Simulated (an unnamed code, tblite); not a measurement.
# The cluster Cr₂O₂: a ladder of methods and basis sets

Aim: run the singlet of the cluster Cr₂O₂ at one geometry on many levels, and compare frontier levels, spin and run time.

Program: unnamed code, Gaussian basis. Level of theory: as each input shows. These are calculated values, not measurements.

Plan: GFN1-xTB, GFN2-xTB, PBE-D4/def2-TZVP, r2SCAN-D4/def2-TZVP, r2SCANh-D4/def2-TZVP, CAM-B3LYP-D4/def2-TZVP, revPBE-D4/def2-TZVP, BHLYP-D4/def2-TZVP, LDA/def2-TZVP, PBE-D4/def2-SVP, PBE0-D4/def2-SVP, HF/STO-3G, PBE0-D4/def2-TZVPD, PBE-D4/def2-TZVPD, r2SCAN-D4/def2-TZVPD, CCSD(T)/def2-TZVPP, MP2/def2-TZVP, RPA/def2-TZVP.

1 further run of the same task is left out (set aside as unsound or not needed). Runs told in other sessions of the task aren't counted.

## Step 1: The structure

The singlet was relaxed beforehand with PBE0-D4/def2-SVP. At that level it is the lowest of the isomers that a small search found.

4 atoms, charge 0, spin multiplicity 1.

Bond lengths: Cr1–O3 1.895 Å, Cr1–O4 1.569 Å, Cr2–O3 1.694 Å. Angles: O3–Cr1–O4 139.7°, Cr1–O3–Cr2 59.0°.

No spin-orbit coupling is included.

PBE0-D4/def2-TZVP was run before; its log isn't repeated, and its numbers join the tables.

## Step 2: GFN1-xTB

Tight binding, by tblite at 300 K electronic temperature and without a spin-polarisation term:

```python
tblite.interface.Calculator('GFN1-xTB', numbers, positions, charge=0, uhf=0).singlepoint()
```

Energy -347.9117 eV, HOMO -12.61 eV, LUMO -12.18 eV.

## Step 3: GFN2-xTB

Tight binding, by tblite at 300 K electronic temperature and without a spin-polarisation term:

```python
tblite.interface.Calculator('GFN2-xTB', numbers, positions, charge=0, uhf=0).singlepoint()
```

Energy -322.3831 eV, HOMO -8.03 eV, LUMO -7.82 eV.

## Step 4: PBE-D4/def2-TZVP

start.molden holds the orbitals of an earlier run on this state, given as this run's starting guess.

File in.yaml:

```yaml
crystal:
  periodic: [false, false, false]
  atoms:
    - {symbol: Cr, position_ang: [0.264771, -0.105702, -0.552416]}
    - {symbol: Cr, position_ang: [-0.348671, 0.976545, 0.714954]}
    - {symbol: O, position_ang: [-1.530576, -0.040143, 0.051877]}
    - {symbol: O, position_ang: [1.614486, -0.830700, -0.214415]}
basis:
  gaussian: {orbitals: def2-TZVP, initial_orbitals: start.molden}
hamiltonian: {xc: pbe, dispersion: d4}
scf: {omitted_lower_state_checks: [starts]}
output: {forces: true, orbitals: {seedname: orbitals}}
```

Launch:

```console
dft run in.yaml --threads 4 --pin off --events-out ev --progress --plain --max-ram 3916MiB
```

The log of the run:

```text
Functional definition: PBE
  name "PBE"
  cite "Perdew, Burke & Ernzerhof, Phys. Rev. Lett. 77, 3865 (1996) doi:10.1103/PhysRevLett.77.3865"
  parent pbe
  parameter kappa = 0.804
  parameter beta = 0.06672455060314922
  exchange = pbe_x(kappa = kappa, mu = beta*pi^2/3)
  correlation = pbe_c(beta = beta)
these checks for a lower state are left out or cut short: starts
1160 factors; their error is unknown
mean field evaluation 1: about -60922.2308 eV, gradient 1.2e1 eV
mean field evaluation 2: about -60922.5608 eV, gradient 6.9e-1 eV
mean field evaluation 4: about -60922.5443 eV, gradient 1.8e-1 eV
mean field evaluation 8: about -60922.5443 eV, gradient 2.1e-5 eV
mean field -60922.54432403 eV, -2238.8622091244 hartree, gradient 2.1e-5 eV, S^2 0.000000; 0 other end points of the search recorded, 0 dependent functions left out
the calculation of the forces begins
reference -60922.54437359 eV, -2238.8622109456 hartree; 32, 32 occupied and 120, 120 virtual orbitals, 1160 factors
Total energy: -60922.67429245 eV, -2238.8669853759 hartree
Atom 0 at     0.264771    -0.105702    -0.552416 Å, force    -0.889878    -0.053827    -1.776086 eV/Å
Atom 1 at    -0.348671     0.976545     0.714954 Å, force    -0.167369     1.248978     1.354361 eV/Å
Atom 2 at    -1.530576    -0.040143     0.051877 Å, force    -0.955546    -0.215016    -0.048454 eV/Å
Atom 3 at     1.614486    -0.830700    -0.214415 Å, force     2.012794    -0.980135     0.470180 eV/Å
Dipole moment:    -0.098891     0.623287     0.141058 e Å
Checks for a lower state left out: starts
```

Run time: 1.6 s. Hardware: 4 threads of Arm Neoverse V2, shared host.

Report: HOMO -5.22 eV, LUMO -4.34 eV.

## Step 5: r2SCAN-D4/def2-TZVP

in.yaml: that of step 4 with these lines changed.

```diff
@@ -9,4 +9,4 @@
   gaussian: {orbitals: def2-TZVP, initial_orbitals: start.molden}
-hamiltonian: {xc: pbe, dispersion: d4}
+hamiltonian: {xc: r2scan, dispersion: d4}
 scf: {omitted_lower_state_checks: [starts]}
-output: {forces: true, orbitals: {seedname: orbitals}}
+output: {orbitals: {seedname: orbitals}}
```

Same command.

The log of the run:

```text
Functional definition: r2SCAN
  name "r2SCAN"
  cite "Furness, Kaplan, Ning, Perdew & Sun, J. Phys. Chem. Lett. 11, 8208 (2020) doi:10.1021/acs.jpclett.0c02405"
  cite "Furness, Kaplan, Ning, Perdew & Sun, J. Phys. Chem. Lett. 11, 9248 (2020) doi:10.1021/acs.jpclett.0c03077"
  parent r2scan
  parameter k0 = 0.174
  parameter k1 = 0.065
  parameter a1 = 4.9479
  exchange = r2scan_x(k0 = k0, k1 = k1, a1 = a1)
  correlation = r2scan_c
these checks for a lower state are left out or cut short: starts
1160 factors; their error is unknown
mean field evaluation 1: about -60934.0139 eV, gradient 7.6e0 eV
mean field evaluation 2: about -60934.1613 eV, gradient 3.7e-1 eV
mean field evaluation 4: about -60934.1473 eV, gradient 2.1e-1 eV
mean field evaluation 8: about -60934.1474 eV, gradient 2.3e-5 eV
mean field -60934.14739064 eV, -2239.2886139575 hartree, gradient 2.3e-5 eV, S^2 0.000000; 0 other end points of the search recorded, 0 dependent functions left out
reference -60934.14740824 eV, -2239.2886146041 hartree; 32, 32 occupied and 120, 120 virtual orbitals, 1160 factors
Total energy: -60934.17304843 eV, -2239.2895568637 hartree
Checks for a lower state left out: starts
```

Wall time 2.9 s (4 threads of Arm Neoverse V2, shared host).

From the report: HOMO -5.35 eV, LUMO -4.02 eV.

## Step 6: r2SCANh-D4/def2-TZVP

in.yaml: that of step 5 with these lines changed.

```diff
@@ -9,3 +9,3 @@
   gaussian: {orbitals: def2-TZVP, initial_orbitals: start.molden}
-hamiltonian: {xc: r2scan, dispersion: d4}
+hamiltonian: {xc: {name: r2SCANh}, dispersion: d4}
 scf: {omitted_lower_state_checks: [starts]}
```

The command is unchanged.

The log of the run (excerpt; [...] marks lines left out):

```text
Functional definition: r2SCANh
  name "r2SCANh"
  cite "Bursch, Neugebauer, Ehlert & Grimme, J. Chem. Phys. 156, 134105 (2022) doi:10.1063/5.0086040"
  cite "Furness, Kaplan, Ning, Perdew & Sun, J. Phys. Chem. Lett. 11, 8208 (2020) doi:10.1021/acs.jpclett.0c02405"
  cite "Furness, Kaplan, Ning, Perdew & Sun, J. Phys. Chem. Lett. 11, 9248 (2020) doi:10.1021/acs.jpclett.0c03077"
  parent r2scan
[...]
1184 factors; their error is unknown
[...]
mean field -60931.64235064 eV, -2239.1965554356 hartree, gradient 1.5e-5 eV, S^2 0.000000; 0 other end points of the search recorded, 0 dependent functions left out
reference -60931.64236690 eV, -2239.1965560330 hartree; 32, 32 occupied and 120, 120 virtual orbitals, 1184 factors
Total energy: -60931.67093849 eV, -2239.1976060196 hartree
Checks for a lower state left out: starts
```

Run time: 3.7 s. Hardware: 4 threads of Arm Neoverse V2, shared host.

From the report: HOMO -5.73 eV, LUMO -3.55 eV.

## Step 7: CAM-B3LYP-D4/def2-TZVP

in.yaml: that of step 6 with these lines changed.

```diff
@@ -9,3 +9,3 @@
   gaussian: {orbitals: def2-TZVP, initial_orbitals: start.molden}
-hamiltonian: {xc: {name: r2SCANh}, dispersion: d4}
+hamiltonian: {xc: {name: CAM-B3LYP}, dispersion: d4}
 scf: {omitted_lower_state_checks: [starts]}
```

Launched as before.

The log of the run (excerpt; [...] marks lines left out):

```text
Functional definition: CAM-B3LYP
  name "CAM-B3LYP"
  cite "Yanai, Tew & Handy, Chem. Phys. Lett. 393, 51 (2004) doi:10.1016/j.cplett.2004.06.011"
  cite "Iikura, Tsuneda, Yanai & Hirao, J. Chem. Phys. 115, 3540 (2001) doi:10.1063/1.1383587"
  cite "Becke, Phys. Rev. A 38, 3098 (1988) doi:10.1103/PhysRevA.38.3098"
  cite "Lee, Yang & Parr, Phys. Rev. B 37, 785 (1988) doi:10.1103/PhysRevB.37.785"
  cite "Vosko, Wilk & Nusair, Can. J. Phys. 58, 1200 (1980) doi:10.1139/p80-159"
[...]
  # Exact exchange under (alpha + beta erf(omega r))/r, Becke's under what is left of 1/r.
[...]
1274 factors; their error is unknown
258 factors; integrals over basis functions are off by at most 2.4e-5 eV
[...]
mean field -60935.94467359 eV, -2239.3546628877 hartree, gradient 4.4e-5 eV, S^2 0.000000; 0 other end points of the search recorded, 0 dependent functions left out
reference -60935.94478885 eV, -2239.3546671235 hartree; 32, 32 occupied and 120, 120 virtual orbitals, 1274 factors
Total energy: -60936.05777399 eV, -2239.3588192507 hartree
Checks for a lower state left out: starts
```

Wall time 5.5 s (4 threads of Arm Neoverse V2, shared host); peak memory 0.57 GiB.

HOMO -7.47 eV, LUMO -1.98 eV.

## Step 8: revPBE-D4/def2-TZVP

in.yaml: that of step 7 with these lines changed.

```diff
@@ -9,3 +9,3 @@
   gaussian: {orbitals: def2-TZVP, initial_orbitals: start.molden}
-hamiltonian: {xc: {name: CAM-B3LYP}, dispersion: d4}
+hamiltonian: {xc: {name: revPBE}, dispersion: d4}
 scf: {omitted_lower_state_checks: [starts]}
```

Same command.

The log of the run:

```text
Functional definition: revPBE
  name "revPBE"
  cite "Zhang & Yang, Phys. Rev. Lett. 80, 890 (1998) doi:10.1103/PhysRevLett.80.890"
  cite "Perdew, Burke & Ernzerhof, Phys. Rev. Lett. 77, 3865 (1996) doi:10.1103/PhysRevLett.77.3865"
  parameter kappa = 1.245
  parameter beta = 0.06672455060314922
  exchange = pbe_x(kappa = kappa, mu = beta*pi^2/3)
  correlation = pbe_c(beta = beta)
these checks for a lower state are left out or cut short: starts
1160 factors; their error is unknown
mean field evaluation 1: about -60931.8411 eV, gradient 1.2e1 eV
mean field evaluation 2: about -60932.1417 eV, gradient 6.6e-1 eV
mean field evaluation 4: about -60932.1246 eV, gradient 1.9e-1 eV
mean field evaluation 8: about -60932.1247 eV, gradient 1.9e-5 eV
mean field -60932.12468250 eV, -2239.2142808044 hartree, gradient 1.9e-5 eV, S^2 0.000000; 0 other end points of the search recorded, 0 dependent functions left out
reference -60932.12474362 eV, -2239.2142830504 hartree; 32, 32 occupied and 120, 120 virtual orbitals, 1160 factors
Total energy: -60932.45380766 eV, -2239.2263759310 hartree
Checks for a lower state left out: starts
```

It took 1.4 s on 4 threads of Arm Neoverse V2, shared host.

HOMO -5.12 eV, LUMO -4.21 eV.

## Step 9: BHLYP-D4/def2-TZVP

in.yaml: that of step 8 with these lines changed.

```diff
@@ -9,3 +9,3 @@
   gaussian: {orbitals: def2-TZVP, initial_orbitals: start.molden}
-hamiltonian: {xc: {name: revPBE}, dispersion: d4}
+hamiltonian: {xc: {name: BHLYP}, dispersion: d4}
 scf: {omitted_lower_state_checks: [starts]}
```

Launched as before.

The log of the run:

```text
Functional definition: BHLYP
  name "BHLYP"
  cite "Becke, J. Chem. Phys. 98, 1372 (1993) doi:10.1063/1.464304"
  cite "Becke, Phys. Rev. A 38, 3098 (1988) doi:10.1103/PhysRevA.38.3098"
  cite "Lee, Yang & Parr, Phys. Rev. B 37, 785 (1988) doi:10.1103/PhysRevB.37.785"
  parameter a = 0.5
  exchange = (1 - a)*b88_x + a*exact_x
  correlation = lyp_c
these checks for a lower state are left out or cut short: starts
1454 factors; their error is unknown
mean field evaluation 1: about -60926.0052 eV, gradient 1.1e1 eV
mean field evaluation 2: about -60926.6028 eV, gradient 4.1e0 eV
mean field evaluation 4: about -60926.6923 eV, gradient 4.8e-2 eV
mean field evaluation 8: about -60927.2801 eV, gradient 2.6e-5 eV
mean field evaluation 16: about -60927.2801 eV, gradient 1.3e-4 eV
mean field -60927.28013621 eV, -2239.0362470121 hartree, gradient 1.4e-5 eV, S^2 0.000000; 0 other end points of the search recorded, 0 dependent functions left out
reference -60927.28029585 eV, -2239.0362528785 hartree; 32, 32 occupied and 120, 120 virtual orbitals, 1454 factors
Total energy: -60927.48362313 eV, -2239.0437250183 hartree
Checks for a lower state left out: starts
```

Run time: 7 s. Hardware: 4 threads of Arm Neoverse V2, shared host; peak memory 0.56 GiB.

From the report: HOMO -7.24 eV, LUMO -1.79 eV.

## Step 10: LDA/def2-TZVP

in.yaml: that of step 9 with these lines changed.

```diff
@@ -9,3 +9,3 @@
   gaussian: {orbitals: def2-TZVP, initial_orbitals: start.molden}
-hamiltonian: {xc: {name: BHLYP}, dispersion: d4}
+hamiltonian: {xc: lda}
 scf: {omitted_lower_state_checks: [starts]}
```

The command is unchanged.

The log of the run:

```text
Functional definition: SPW92
  name "SPW92"
  cite "Dirac, Proc. Camb. Phil. Soc. 26, 376 (1930) doi:10.1017/S0305004100016108"
  cite "Slater, Phys. Rev. 81, 385 (1951) doi:10.1103/PhysRev.81.385"
  cite "Perdew & Wang, Phys. Rev. B 45, 13244 (1992) doi:10.1103/PhysRevB.45.13244"
  exchange = slater_x
  correlation = pw_c
these checks for a lower state are left out or cut short: starts
1160 factors; their error is unknown
mean field evaluation 1: about -60788.6114 eV, gradient 3.9e1 eV
mean field evaluation 2: about -60789.1666 eV, gradient 1.3e0 eV
mean field evaluation 4: about -60789.1823 eV, gradient 2.6e-1 eV
mean field evaluation 8: about -60789.1824 eV, gradient 6.1e-6 eV
mean field -60789.18240404 eV, -2233.9612489609 hartree, gradient 6.1e-6 eV, S^2 0.000000; 0 other end points of the search recorded, 0 dependent functions left out
reference -60789.18245191 eV, -2233.9612507200 hartree; 32, 32 occupied and 120, 120 virtual orbitals, 1160 factors
Total energy: -60789.18245191 eV, -2233.9612507200 hartree
Checks for a lower state left out: starts
```

It took 0.75 s on 4 threads of Arm Neoverse V2, shared host.

From the report: HOMO -5.46 eV, LUMO -4.73 eV.

## Step 11: PBE-D4/def2-SVP

in.yaml: that of step 10 with these lines changed.

```diff
@@ -8,4 +8,4 @@
 basis:
-  gaussian: {orbitals: def2-TZVP, initial_orbitals: start.molden}
-hamiltonian: {xc: lda}
+  gaussian: {orbitals: def2-SVP, initial_orbitals: start.molden}
+hamiltonian: {xc: pbe, dispersion: d4}
 scf: {omitted_lower_state_checks: [starts]}
```

Same command.

The log of the run:

```text
Functional definition: PBE
  name "PBE"
  cite "Perdew, Burke & Ernzerhof, Phys. Rev. Lett. 77, 3865 (1996) doi:10.1103/PhysRevLett.77.3865"
  parent pbe
  parameter kappa = 0.804
  parameter beta = 0.06672455060314922
  exchange = pbe_x(kappa = kappa, mu = beta*pi^2/3)
  correlation = pbe_c(beta = beta)
these checks for a lower state are left out or cut short: starts
1080 factors; their error is unknown
mean field evaluation 1: about -60908.9528 eV, gradient 1.5e1 eV
mean field evaluation 2: about -60909.5795 eV, gradient 9.0e-1 eV
mean field evaluation 4: about -60909.5584 eV, gradient 1.2e-1 eV
mean field evaluation 8: about -60909.5585 eV, gradient 2.6e-5 eV
mean field -60909.55847318 eV, -2238.3849879078 hartree, gradient 2.6e-5 eV, S^2 0.000000; 0 other end points of the search recorded, 0 dependent functions left out
reference -60909.55853931 eV, -2238.3849903382 hartree; 32, 32 occupied and 58, 58 virtual orbitals, 1080 factors
Total energy: -60909.68845818 eV, -2238.3897647684 hartree
Checks for a lower state left out: starts
```

It took 0.9 s on 4 threads of Arm Neoverse V2, shared host.

Report: HOMO -4.98 eV, LUMO -4.16 eV.

## Step 12: PBE0-D4/def2-SVP

in.yaml: that of step 11 with these lines changed.

```diff
@@ -9,3 +9,3 @@
   gaussian: {orbitals: def2-SVP, initial_orbitals: start.molden}
-hamiltonian: {xc: pbe, dispersion: d4}
+hamiltonian: {xc: pbe0, dispersion: d4}
 scf: {omitted_lower_state_checks: [starts]}
```

Launched as before.

The log of the run:

```text
Functional definition: PBE0
  name "PBE0"
  cite "Adamo & Barone, J. Chem. Phys. 110, 6158 (1999) doi:10.1063/1.478522"
  cite "Perdew, Burke & Ernzerhof, Phys. Rev. Lett. 77, 3865 (1996) doi:10.1103/PhysRevLett.77.3865"
  parent pbe
  parameter a = 0.25
  parameter kappa = 0.804
  parameter beta = 0.06672455060314922
  exchange = (1 - a)*pbe_x(kappa = kappa, mu = beta*pi^2/3) + a*exact_x
  correlation = pbe_c(beta = beta)
these checks for a lower state are left out or cut short: starts
966 factors; integrals over basis functions are off by at most 6.2e-4 eV
mean field evaluation 1: about -60905.5549 eV, gradient 1.1e1 eV
mean field evaluation 2: about -60905.7895 eV, gradient 1.9e-1 eV
mean field evaluation 4: about -60905.9208 eV, gradient 1.6e-3 eV
mean field -60905.92084275 eV, -2238.2513074553 hartree, gradient 2.8e-5 eV, S^2 0.000000; 0 other end points of the search recorded, 0 dependent functions left out
reference -60905.92089499 eV, -2238.2513093751 hartree; 32, 32 occupied and 58, 58 virtual orbitals, 966 factors
Total energy: -60906.02958972 eV, -2238.2553038327 hartree
Checks for a lower state left out: starts
```

Run time: 1.2 s. Hardware: 4 threads of Arm Neoverse V2, shared host.

HOMO -5.99 eV, LUMO -2.93 eV.

## Step 13: HF/STO-3G

in.yaml: that of step 12 with these lines changed.

```diff
@@ -8,4 +8,4 @@
 basis:
-  gaussian: {orbitals: def2-SVP, initial_orbitals: start.molden}
-hamiltonian: {xc: pbe0, dispersion: d4}
+  gaussian: {orbitals: STO-3G}
+hamiltonian: {xc: hf}
 scf: {omitted_lower_state_checks: [starts]}
```

Same command.

The log of the run (excerpt; [...] marks lines left out):

```text
Functional definition: HF
  name "HF"
  cite "Fock, Z. Phys. 61, 126 (1930) doi:10.1007/BF01340294"
  parent pbe
[...]
642 factors; integrals over basis functions are off by at most 9.7e-4 eV
[...]
a density is far from that of the atoms, so the factors are made again for it
723 factors; integrals over basis functions are off by at most 3.9e-5 eV
mean field -60193.97386107 eV, -2212.0877384533 hartree, gradient 1.5e-5 eV, S^2 0.000000; 0 other end points of the search recorded, 0 dependent functions left out
reference -60193.97386107 eV, -2212.0877384533 hartree; 32, 32 occupied and 14, 14 virtual orbitals, 723 factors
Total energy: -60193.97386107 eV, -2212.0877384533 hartree
Checks for a lower state left out: starts
```

It took 0.55 s on 4 threads of Arm Neoverse V2, shared host.

Report: HOMO -5.43 eV, LUMO 5.18 eV.

## Step 14: PBE0-D4/def2-TZVPD

in.yaml: that of step 13 with these lines changed.

```diff
@@ -8,4 +8,4 @@
 basis:
-  gaussian: {orbitals: STO-3G}
-hamiltonian: {xc: hf}
+  gaussian: {orbitals: def2-TZVPD, initial_orbitals: start.molden}
+hamiltonian: {xc: pbe0, dispersion: d4}
 scf: {omitted_lower_state_checks: [starts]}
```

Launched as before.

The log of the run:

```text
Functional definition: PBE0
  name "PBE0"
  cite "Adamo & Barone, J. Chem. Phys. 110, 6158 (1999) doi:10.1063/1.478522"
  cite "Perdew, Burke & Ernzerhof, Phys. Rev. Lett. 77, 3865 (1996) doi:10.1103/PhysRevLett.77.3865"
  parent pbe
  parameter a = 0.25
  parameter kappa = 0.804
  parameter beta = 0.06672455060314922
  exchange = (1 - a)*pbe_x(kappa = kappa, mu = beta*pi^2/3) + a*exact_x
  correlation = pbe_c(beta = beta)
these checks for a lower state are left out or cut short: starts
1360 factors; their error is unknown
mean field evaluation 1: about -60918.7491 eV, gradient 6.9e0 eV
mean field evaluation 2: about -60918.8332 eV, gradient 1.6e-1 eV
mean field evaluation 4: about -60918.9957 eV, gradient 9.0e-4 eV
mean field -60918.99565144 eV, -2238.7317978120 hartree, gradient 1.6e-5 eV, S^2 0.000000; 0 other end points of the search recorded, 0 dependent functions left out
reference -60918.99568915 eV, -2238.7317991979 hartree; 32, 32 occupied and 144, 144 virtual orbitals, 1360 factors
Total energy: -60919.10438388 eV, -2238.7357936554 hartree
Checks for a lower state left out: starts
```

Wall time 2.9 s (4 threads of Arm Neoverse V2, shared host).

Report: HOMO -6.22 eV, LUMO -3.11 eV.

## Step 15: PBE-D4/def2-TZVPD

in.yaml: that of step 14 with these lines changed.

```diff
@@ -9,3 +9,3 @@
   gaussian: {orbitals: def2-TZVPD, initial_orbitals: start.molden}
-hamiltonian: {xc: pbe0, dispersion: d4}
+hamiltonian: {xc: pbe, dispersion: d4}
 scf: {omitted_lower_state_checks: [starts]}
```

Launched as before.

The log of the run:

```text
Functional definition: PBE
  name "PBE"
  cite "Perdew, Burke & Ernzerhof, Phys. Rev. Lett. 77, 3865 (1996) doi:10.1103/PhysRevLett.77.3865"
  parent pbe
  parameter kappa = 0.804
  parameter beta = 0.06672455060314922
  exchange = pbe_x(kappa = kappa, mu = beta*pi^2/3)
  correlation = pbe_c(beta = beta)
these checks for a lower state are left out or cut short: starts
1252 factors; their error is unknown
mean field evaluation 1: about -60922.2277 eV, gradient 1.5e1 eV
mean field evaluation 2: about -60922.6391 eV, gradient 7.1e-1 eV
mean field evaluation 4: about -60922.6279 eV, gradient 1.9e-1 eV
mean field evaluation 8: about -60922.6280 eV, gradient 1.9e-5 eV
mean field -60922.62799611 eV, -2238.8652840166 hartree, gradient 1.9e-5 eV, S^2 0.000000; 0 other end points of the search recorded, 0 dependent functions left out
reference -60922.62804447 eV, -2238.8652857939 hartree; 32, 32 occupied and 144, 144 virtual orbitals, 1252 factors
Total energy: -60922.75796334 eV, -2238.8700602241 hartree
Checks for a lower state left out: starts
```

Wall time 1.8 s (4 threads of Arm Neoverse V2, shared host).

Report: HOMO -5.26 eV, LUMO -4.41 eV.

## Step 16: r2SCAN-D4/def2-TZVPD

in.yaml: that of step 15 with these lines changed.

```diff
@@ -9,3 +9,3 @@
   gaussian: {orbitals: def2-TZVPD, initial_orbitals: start.molden}
-hamiltonian: {xc: pbe, dispersion: d4}
+hamiltonian: {xc: r2scan, dispersion: d4}
 scf: {omitted_lower_state_checks: [starts]}
```

The command is unchanged.

The log of the run:

```text
Functional definition: r2SCAN
  name "r2SCAN"
  cite "Furness, Kaplan, Ning, Perdew & Sun, J. Phys. Chem. Lett. 11, 8208 (2020) doi:10.1021/acs.jpclett.0c02405"
  cite "Furness, Kaplan, Ning, Perdew & Sun, J. Phys. Chem. Lett. 11, 9248 (2020) doi:10.1021/acs.jpclett.0c03077"
  parent r2scan
  parameter k0 = 0.174
  parameter k1 = 0.065
  parameter a1 = 4.9479
  exchange = r2scan_x(k0 = k0, k1 = k1, a1 = a1)
  correlation = r2scan_c
these checks for a lower state are left out or cut short: starts
1252 factors; their error is unknown
mean field evaluation 1: about -60934.0108 eV, gradient 1.0e1 eV
mean field evaluation 2: about -60934.2371 eV, gradient 4.2e-1 eV
mean field evaluation 4: about -60934.2275 eV, gradient 2.2e-1 eV
mean field evaluation 8: about -60934.2275 eV, gradient 2.4e-5 eV
mean field -60934.22753792 eV, -2239.2915593158 hartree, gradient 2.4e-5 eV, S^2 0.000000; 0 other end points of the search recorded, 0 dependent functions left out
reference -60934.22755561 eV, -2239.2915599659 hartree; 32, 32 occupied and 144, 144 virtual orbitals, 1252 factors
Total energy: -60934.25319580 eV, -2239.2925022255 hartree
Checks for a lower state left out: starts
```

It took 3.6 s on 4 threads of Arm Neoverse V2, shared host.

From the report: HOMO -5.39 eV, LUMO -4.09 eV.

[end of part 1 of 2]
